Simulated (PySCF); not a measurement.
**CH3N (methanimine) at revPBE/cc-pVTZ**

What is the energy change on altering one bond length of CH3N (methanimine) at revPBE/cc-pVTZ? 

The calculation is run with PySCF 2.14.0.

2 further runs of the same task are left out: 2 set aside as unsound or not needed.

**What was measured.**

From NIST CCCBDB, for the gas: dipole moment 2 D.

The results are compared with them further down.

### 1 Starting point

The species is CH3N (5 atoms), meant as a singlet with charge 0. As SMILES, `C=N`. Geometry: relaxed at PBE0-D4/def2-TZVP.

Bond lengths: C1–N2 1.261 Å, C1–H3 1.096 Å, C1–H4 1.092 Å, N2–H5 1.021 Å. Angles: C1–N2–H5 111.0°, N2–C1–H3 124.9°, N2–C1–H4 118.8°, H3–C1–H4 116.3°.

### 2 The energy at revPBE/cc-pVTZ

calc.py

```python
# C=N
from pyscf import gto, dft

system = gto.Mole()
system.atom = '''
C     -0.037200    -0.386500     0.038000
N      0.623200     0.654300    -0.225900
H     -1.090200    -0.400600     0.342700
H      0.457500    -1.356900    -0.036200
H      0.046700     1.489800    -0.118600
'''
system.max_memory = 1860
system.verbose = 4
system.basis = 'cc-pvtz'
system.build()

calc0 = dft.RKS(system)
calc0.xc = 'revpbe'
calc0.conv_tol = 1e-10
calc0.grids.level = 5
calc0.kernel()
if not calc0.converged:
    calc0 = calc0.newton().run(calc0.mo_coeff, calc0.mo_occ)

energy = calc0.e_tot
print('Final energy', energy)
```

Started as:

```console
$ OMP_NUM_THREADS=1 python calc.py
```

Standard output:

```text
PySCF version 2.14.0

[INPUT] num. atoms = 5
[INPUT] num. electrons = 16
[INPUT] charge = 0
[INPUT] spin (= nelec alpha-beta = 2S) = 0
[INPUT] symmetry False subgroup None
[INPUT] Mole.unit = angstrom
[INPUT] Symbol           X                Y                Z      unit          X                Y                Z       unit  Magmom
[INPUT]  1 C     -0.037200000000  -0.386500000000   0.038000000000 AA   -0.070297811834  -0.730379147144   0.071809592733 Bohr   0.0
[INPUT]  2 N      0.623200000000   0.654300000000  -0.225900000000 AA    1.177677320829   1.236447803303  -0.426889131539 Bohr   0.0
[INPUT]  3 H     -1.090200000000  -0.400600000000   0.342700000000 AA   -2.060179421001  -0.757024285501   0.647609142888 Bohr   0.0
[INPUT]  4 H      0.457500000000  -1.356900000000  -0.036200000000 AA    0.864549701989  -2.564169378422  -0.068408085709 Bohr   0.0
[INPUT]  5 H      0.046700000000   1.489800000000  -0.118600000000 AA    0.088250210017   2.815313980377  -0.224121518373 Bohr   0.0

nuclear repulsion = 33.0519172009663
number of shells = 36
number of NR pGTOs = 132
number of NR cGTOs = 102
basis = cc-pvtz
ecp = {}

******** <class 'pyscf.dft.rks.RKS'> ********
method = RKS
initial guess = minao
damping factor = 0
level_shift factor = 0
DIIS = <class 'pyscf.scf.diis.CDIIS'>
diis_start_cycle = 1
diis_space = 8
diis_damp = 0
SCF conv_tol = 1e-10
SCF conv_tol_grad = None
SCF max_cycles = 50
direct_scf = True
direct_scf_tol = 1e-13
XC library pyscf.dft.libxc version 7.0.0
    S. Lehtola, C. Steigemann, M. J.T. Oliveira, and M. A.L. Marques.,  SoftwareX 7, 1–5 (2018)
XC functionals = revpbe
    Y. Zhang and W. Yang.,  Phys. Rev. Lett. 80, 890 (1998)
    J. P. Perdew, K. Burke, and M. Ernzerhof.,  Phys. Rev. Lett. 77, 3865 (1996)
    J. P. Perdew, K. Burke, and M. Ernzerhof.,  Phys. Rev. Lett. 78, 1396 (1997)
radial grids:
    Treutler-Ahlrichs [JCP 102, 346 (1995); DOI:10.1063/1.469408] (M4) radial grids

becke partition: Becke, JCP 88, 2547 (1988); DOI:10.1063/1.454033
pruning grids: <function nwchem_prune>
grids dens level: 5
symmetrized grids: False
atomic radii adjust function: <function treutler_atomic_radii_adjust>
small_rho_cutoff = 0
Set gradient conv threshold to 1e-05
Initial guess from minao.
tot grids = 155712
init E= -94.6864585529789
  HOMO = -0.303293661121101  LUMO = -0.104286186359804  gap/eV = 5.41527
cycle= 1 E= -94.606273662315  delta_E= 0.0802  |g|= 0.36  |ddm|= 1.41
  HOMO = -0.131088513689228  LUMO = 0.0115664905265351  gap/eV = 3.88184
cycle= 2 E= -94.5032356837995  delta_E= 0.103  |g|= 0.75  |ddm|= 1.05
  HOMO = -0.220158248399436  LUMO = -0.0418946200312025  gap/eV = 4.85080
cycle= 3 E= -94.6322995795061  delta_E= -0.129  |g|= 0.159  |ddm|= 0.718
  HOMO = -0.22460721762948  LUMO = -0.0545422918744531  gap/eV = 4.62770
cycle= 4 E= -94.6385442178264  delta_E= -0.00624  |g|= 0.0263  |ddm|= 0.0951
  HOMO = -0.225221120751209  LUMO = -0.0530020162886586  gap/eV = 4.68632
cycle= 5 E= -94.6387041683815  delta_E= -0.00016  |g|= 0.00306  |ddm|= 0.0139
  HOMO = -0.225119024982332  LUMO = -0.0530243850746359  gap/eV = 4.68293
cycle= 6 E= -94.6387062169776  delta_E= -2.05e-06  |g|= 0.000428  |ddm|= 0.00203
  HOMO = -0.225044067246918  LUMO = -0.0529696128479813  gap/eV = 4.68238
cycle= 7 E= -94.6387062663553  delta_E= -4.94e-08  |g|= 0.000121  |ddm|= 0.000487
  HOMO = -0.225047790633523  LUMO = -0.0529765323190663  gap/eV = 4.68230
cycle= 8 E= -94.6387062704112  delta_E= -4.06e-09  |g|= 1.12e-05  |ddm|= 0.000117
  HOMO = -0.225048337086772  LUMO = -0.0529760383098719  gap/eV = 4.68233
cycle= 9 E= -94.638706270441  delta_E= -2.98e-11  |g|= 8.82e-07  |ddm|= 8.55e-06
  HOMO = -0.225048254956903  LUMO = -0.0529760975320634  gap/eV = 4.68232
Extra cycle  E= -94.6387062704406  delta_E= 4.26e-13  |g|= 1.12e-06  |ddm|= 1.37e-06
converged SCF energy = -94.6387062704406
Final energy -94.6387062704406
```

Run time: 7.8 s. Hardware: 1 thread of Intel Xeon Platinum 8488C (Sapphire Rapids), shared host; peak memory 0.49 GiB.

### 3 The distorted shape, same level

calc.py

```python
from pyscf import gto, dft

mol = gto.Mole()
mol.atom = '''
C       -0.235299      -0.698706       0.117161
N        0.623200       0.654300      -0.225900
H       -1.288299      -0.712806       0.421861
H        0.259401      -1.669106       0.042961
H        0.046700       1.489800      -0.118600
'''
mol.verbose = 3
mol.basis = 'cc-pvtz'
mol.max_memory = 1860
mol.build()

mf = dft.RKS(mol, xc='revpbe')
mf.grids.level = 5
mf.conv_tol = 1e-10
mf.kernel()
if not mf.converged:
    mf = mf.newton().run(mf.mo_coeff, mf.mo_occ)

energy = mf.e_tot
print('E = %.10f Eh' % energy)
```

Started as:

```console
$ OMP_NUM_THREADS=1 python calc.py
```

Standard output:

```text
converged SCF energy = -94.5568067121937
E = -94.5568067122 Eh
```

Run time: 9 s. Hardware: 1 thread of Intel Xeon Platinum 8488C (Sapphire Rapids), shared host; peak memory 0.49 GiB.

### 4 Summary of results

Level: revPBE/cc-pVTZ.

```
                                                         quantity         value
                                        first shape: total energy  -94.63871 Eh
                                       first shape: dipole moment        1.81 D
                                         first shape: HOMO energy      -6.12 eV
                                         first shape: LUMO energy      -1.44 eV
                                       first shape: HOMO–LUMO gap       4.68 eV
                                    distorted shape: total energy  -94.55681 Eh
                                   distorted shape: dipole moment        2.10 D
                                     distorted shape: HOMO energy      -6.62 eV
                                     distorted shape: LUMO energy      -3.37 eV
                                   distorted shape: HOMO–LUMO gap       3.25 eV
energy change with the C1–N2 bond stretched from 1.261 to 1.639 Å      2.229 eV
```

With the C1–N2 bond stretched from 1.261 to 1.639 Å the energy rises by 2.23 eV (51 kcal/mol). The first shape isn't relaxed at this level, so the change isn't measured from a minimum. Mulliken charges (first shape) run from -0.21 on N2 to +0.13 on H5; they depend strongly on the basis. Experiment gives 2.00 D for the dipole moment (NIST CCCBDB), so the computed value is 0.19 D (9 %) too low.
